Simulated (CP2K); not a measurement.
# A workflow on C2H6O2 (ethylene glycol)

Wanted: a geometry optimisation (singlet C2H6O2, AM1), then energy and forces (triplet C2H6O2, AM1), then a geometry optimisation (triplet C2H6O2, AM1) of C2H6O2 and its partners. 

Program for the calculation: CP2K 2026.2.

**Measured values to compare with.**

Active Thermochemical Tables quotes, for the gas at 298.15 K: heat of formation -93.1 kcal/mol.

The session ends by setting its results against them.

### 1 The system as given

The species is C2H6O2 (10 atoms), typed as a singlet with charge 0. As SMILES, `OCCO`. The shape is that of a PBE0-D4/def2-TZVP optimisation. The run starts from this shape.

Bond lengths: O1–C2 1.411 Å, C2–C3 1.514 Å, C3–O4 1.410 Å, O1–H5 0.959 Å, C2–H6 1.098 Å, C2–H7 1.101 Å, C3–H8 1.098 Å, C3–H9 1.092 Å, O4–H10 0.960 Å. Some angles: O1–C2–C3 107.6°, C2–C3–O4 111.8°, O1–C2–H6 112.0°, O1–C2–H7 111.2°, C3–C2–H6 109.0°, C3–C2–H7 109.3°, C2–O1–H5 108.9°, C2–C3–H8 109.3°, C2–C3–H9 109.4°, O4–C3–H8 112.0°.

### 2 A geometry optimisation at AM1 (run 1)

The input, job.inp:

```
&GLOBAL
  PROJECT_NAME job
  RUN_TYPE GEO_OPT
  PRINT_LEVEL LOW
&END

&FORCE_EVAL
  METHOD QS
  &DFT
    &QS
      METHOD AM1
      EPS_DEFAULT 1.0E-10
      &SE
        &COULOMB
          CUTOFF [angstrom] 50
          RC_RANGE [angstrom] 0
        &END
        &EXCHANGE
          CUTOFF [angstrom] 50
          RC_RANGE [angstrom] 0
        &END
      &END
    &END
    # no periodic images
    &POISSON
      PERIODIC NONE
      POISSON_SOLVER ANALYTIC
    &END
    # SCF settings
    &SCF
      SCF_GUESS ATOMIC
      EPS_SCF 1.0E-07
      MAX_SCF 100
      ADDED_MOS 4
      &DIAGONALIZATION
        ALGORITHM STANDARD
      &END
      &MIXING
        METHOD DIRECT_P_MIXING
        ALPHA 0.4
      &END
    &END
    &PRINT
      &MOMENTS
        PERIODIC F
        REFERENCE COM
        MAX_MOMENT 1
      &END
      &MULLIKEN OFF
      &END
      &HIRSHFELD OFF
      &END
    &END
  &END
  &SUBSYS
    # box in angstrom
    &CELL
      ABC 20.4 19 18.9
      PERIODIC NONE
    &END
    &COORD
      SCALED T
      O    0.41801471   0.50553684   0.48145767
      C    0.48425000   0.52669474   0.47890212
      C    0.52376471   0.47377895   0.52096032
      O    0.59102451   0.49083158   0.52174868
      H    0.39170588   0.54045789   0.45830952
      H    0.49149510   0.57922105   0.50179101
      H    0.50243627   0.52805263   0.42404497
      H    0.51487745   0.42077895   0.49993915
      H    0.50738235   0.47418421   0.57595503
      H    0.60829412   0.48429474   0.47494444
    &END
  &END
&END

# ionic moves
&MOTION
  &GEO_OPT
    OPTIMIZER BFGS
    MAX_ITER 100
    MAX_FORCE 4.5E-04
    RMS_FORCE 3.0E-04
  &END
  &PRINT
    &TRAJECTORY
      &EACH
        GEO_OPT 1
      &END
    &END
    &FORCES ON
      &EACH
        GEO_OPT 1
      &END
    &END
    &RESTART OFF
    &END
    &RESTART_HISTORY OFF
    &END
  &END
&END
```

Started as:

```sh
$ OMP_NUM_THREADS=1 cp2k.psmp job.inp > job.out
```

What it wrote:

```text
CP2K| version string:                                       CP2K version 2026.2
 CP2K| Input file name                                                   job.inp

[... 113 lines left out ...]
 SE_DIPOLE| Moment [Debye]          0.30965387      -0.79096310       1.78387518
[... 293 lines left out ...]
 SE_DIPOLE| Moment [a.u.]           0.11831867      -0.31800560       0.69306992
[... 259 lines left out ...]
 OPT| Convergence limit for maximum gradient                        0.0004500000
[... 280 lines left out ...]
 SE_DIPOLE| Dipole type                                             non-periodic
[... 251 lines left out ...]
 SE_DIPOLE| Derivative [a.u.]       0.00000000       0.00000000       0.00000000
[... 29 lines left out ...]
 -------------------------------------------------------------------------------
```

Run time: 1.6 s. Hardware: 1 thread of Intel Xeon Platinum 8259CL at 2.50GHz (Skylake/Cascade Lake), shared host; peak memory 0.19 GiB.

Step by step:

```
step  energy from the first frame kept (eV)  largest force (eV/Å)
   1                                 0.0000                0.6662
   2                                -0.0078                0.4193
   3                                -0.0120                0.1227
   4                                -0.0126                0.0459
   5                                -0.0128                0.0188
   6                                -0.0130                0.0193
   7                                -0.0132                0.0285
   8                                -0.0134                0.0177
   9                                -0.0135                0.0177
  10                                -0.0135                0.0201
  11                                -0.0136                0.0167
  12                                -0.0136                0.0041
  13                                -0.0136                0.0032
  14                                -0.0136                0.0032
```

After the run. Bond lengths: O1–C2 1.416 Å, C2–C3 1.528 Å, C3–O4 1.412 Å, O1–H5 0.964 Å, C2–H6 1.122 Å, C2–H7 1.123 Å, C3–H8 1.122 Å, C3–H9 1.122 Å, O4–H10 0.965 Å. Some angles: O1–C2–C3 106.7°, C2–C3–O4 110.6°, O1–C2–H6 110.7°, O1–C2–H7 110.0°, C3–C2–H6 110.2°, C3–C2–H7 110.4°, C2–O1–H5 106.6°, C2–C3–H8 110.1°, C2–C3–H9 110.5°, O4–C3–H8 111.0°.

### 3 The triplet: energy and gradient at AM1 (run 2)

The input, calc.inp:

```
&FORCE_EVAL
  METHOD QS
  &DFT
    MULTIPLICITY 3
    UKS T
    ! Quickstep
    &QS
      METHOD AM1
      EPS_DEFAULT 1.0E-10
      &SE
        &COULOMB
          CUTOFF [angstrom] 50
          RC_RANGE [angstrom] 0
        &END COULOMB
        &EXCHANGE
          CUTOFF [angstrom] 50
          RC_RANGE [angstrom] 0
        &END EXCHANGE
      &END SE
    &END QS
    ! isolated system
    &POISSON
      PERIODIC NONE
      POISSON_SOLVER ANALYTIC
    &END POISSON
    &SCF
      SCF_GUESS ATOMIC
      EPS_SCF 1.0E-07
      MAX_SCF 150
      ADDED_MOS 8
      &DIAGONALIZATION
        ALGORITHM STANDARD
      &END DIAGONALIZATION
      &MIXING
        METHOD DIRECT_P_MIXING
        ALPHA 0.4
      &END MIXING
    &END SCF
    &PRINT
      &MOMENTS
        PERIODIC F
        REFERENCE COM
        MAX_MOMENT 1
      &END MOMENTS
      &MO ON
        ENERGIES T
        OCCUPATION_NUMBERS T
        NDIGITS 6
        &EACH
          QS_SCF 0
        &END EACH
        ADD_LAST NUMERIC
      &END MO
      &HIRSHFELD OFF
      &END HIRSHFELD
    &END PRINT
  &END DFT
  ! structure
  &SUBSYS
    &CELL
      ABC 20.3 19.1 19
      PERIODIC NONE
    &END CELL
    &COORD
      SCALED T
      O    0.41809655   0.50537254   0.48003061
      C    0.48482438   0.52697846   0.47819455
      C    0.52386089   0.47342526   0.52092734
      O    0.59157365   0.49040846   0.52109761
      H    0.39292990   0.54187673   0.45755113
      H    0.49050700   0.58054160   0.50167087
      H    0.50285754   0.52830940   0.42230634
      H    0.51555527   0.41945840   0.49942671
      H    0.50865291   0.47493406   0.57769366
      H    0.60707010   0.48665814   0.47324855
    &END COORD
  &END SUBSYS
  &PRINT
    &FORCES ON
    &END FORCES
  &END PRINT
&END FORCE_EVAL

&GLOBAL
  PROJECT_NAME calc
  RUN_TYPE ENERGY_FORCE
  PRINT_LEVEL MEDIUM
&END GLOBAL
```

Started as:

```sh
$ OMP_NUM_THREADS=1 cp2k.psmp calc.inp > calc.out
```

What it wrote:

```text
CP2K| version string:                                       CP2K version 2026.2
 CP2K| Input file name                                                  calc.inp

[... 252 lines left out ...]
  *** SCF run converged in    90 steps ***
[... 45 lines left out ...]
 SE_DIPOLE| Dipole type                                             non-periodic
[... 2 lines left out ...]
 SE_DIPOLE| Derivative [a.u.]       0.00000000       0.00000000       0.00000000
[... 43 lines left out ...]
 -------------------------------------------------------------------------------
```

It took 1.5 s on 1 thread of Intel Xeon Platinum 8259CL at 2.50GHz (Skylake/Cascade Lake), shared host; peak memory 0.19 GiB.

### 4 The triplet: a structure relaxation at AM1 (run 3)

The input, calc.inp:

```
&GLOBAL
 PROJECT_NAME calc
 RUN_TYPE GEO_OPT
 PRINT_LEVEL LOW
&END GLOBAL

&FORCE_EVAL
 METHOD QUICKSTEP
 &DFT
  MULTIPLICITY 3
  LSD T
  &QS
   METHOD AM1
   EPS_DEFAULT 1.0E-10
   &SE
    &COULOMB
     CUTOFF [angstrom] 50
     RC_RANGE [angstrom] 0
    &END COULOMB
    &EXCHANGE
     CUTOFF [angstrom] 50
     RC_RANGE [angstrom] 0
    &END EXCHANGE
   &END SE
  &END QS
  &POISSON
   PERIODIC NONE
   POISSON_SOLVER ANALYTIC
  &END POISSON
  &SCF
   SCF_GUESS ATOMIC
   EPS_SCF 1.0E-07
   MAX_SCF 150
   ADDED_MOS 8
   &DIAGONALIZATION
    ALGORITHM STANDARD
   &END DIAGONALIZATION
   &MIXING
    METHOD DIRECT_P_MIXING
    ALPHA 0.4
   &END MIXING
  &END SCF
  &PRINT
   &MOMENTS
    PERIODIC F
    REFERENCE COM
    MAX_MOMENT 1
   &END MOMENTS
   &MULLIKEN OFF
   &END MULLIKEN
   &HIRSHFELD OFF
   &END HIRSHFELD
  &END PRINT
 &END DFT
 &SUBSYS
  &CELL
   ABC 20.3 19.1 19
   PERIODIC NONE
  &END CELL
  &COORD
   SCALED T
   O    0.41809655   0.50537254   0.48003061
   C    0.48482438   0.52697846   0.47819455
   C    0.52386089   0.47342526   0.52092734
   O    0.59157365   0.49040846   0.52109761
   H    0.39292990   0.54187673   0.45755113
   H    0.49050700   0.58054160   0.50167087
   H    0.50285754   0.52830940   0.42230634
   H    0.51555527   0.41945840   0.49942671
   H    0.50865291   0.47493406   0.57769366
   H    0.60707010   0.48665814   0.47324855
  &END COORD
 &END SUBSYS
&END FORCE_EVAL

&MOTION
 &GEO_OPT
  OPTIMIZER BFGS
  MAX_ITER 100
  MAX_FORCE 4.5E-04
  RMS_FORCE 3.0E-04
 &END GEO_OPT
 &PRINT
  &TRAJECTORY
   &EACH
    GEO_OPT 1
   &END EACH
  &END TRAJECTORY
  &FORCES ON
   &EACH
    GEO_OPT 1
   &END EACH
  &END FORCES
  &RESTART OFF
  &END RESTART
  &RESTART_HISTORY OFF
  &END RESTART_HISTORY
 &END PRINT
&END MOTION
```

Started as:

```sh
$ OMP_NUM_THREADS=1 cp2k.psmp -i calc.inp -o calc.out
```

What it wrote:

```text
CP2K| version string:                                       CP2K version 2026.2
 CP2K| Input file name                                                  calc.inp

[... 271 lines left out ...]
 SE_DIPOLE| Dipole type                                             non-periodic
[... 631 lines left out ...]
  Step     Update method      Time    Convergence         Total energy    Change
[... 653 lines left out ...]
 OPT| RMS step size is converged                                              NO
[... 633 lines left out ...]
 OPT| Total energy [hartree]                                      -35.9482957864
[... 599 lines left out ...]
 write_final_structure: Done!
[... 27 lines left out ...]
 -------------------------------------------------------------------------------
```

Run time: 12 s. Hardware: 1 thread of Intel Xeon Platinum 8259CL at 2.50GHz (Skylake/Cascade Lake), shared host; peak memory 0.18 GiB.

No converged result was reached.

### 5 Outcome

```
                                          quantity                      value
               run 1, AM1: total energy at the end               -36.03187 Eh
                         run 1, AM1: dipole moment                     1.98 D
                     run 1, AM1: heat of formation            -109.0 kcal/mol
                      triplet, run 2: total energy               -35.78976 Eh
                     triplet, run 2: dipole moment                     2.08 D
triplet, run 2: HOMO energy (highest over α and β)                   -5.09 eV
 triplet, run 2: LUMO energy (lowest over α and β)                   -3.51 eV
                 triplet, run 2: heat of formation              43.0 kcal/mol
          triplet, run 2: largest force on an atom                 4.880 eV/Å
                                    triplet, run 3  no result (not converged)
```

What this shows: The optimisation (run 1, AM1) took 13 steps. The measured heat of formation at 298 K is -93.1 kcal/mol (Active Thermochemical Tables); the method is off by -15.9 kcal/mol. Mulliken charges (triplet, run 2) run from -0.28 on O4 to +0.20 on H10. 1 of the 3 runs gave no usable result.
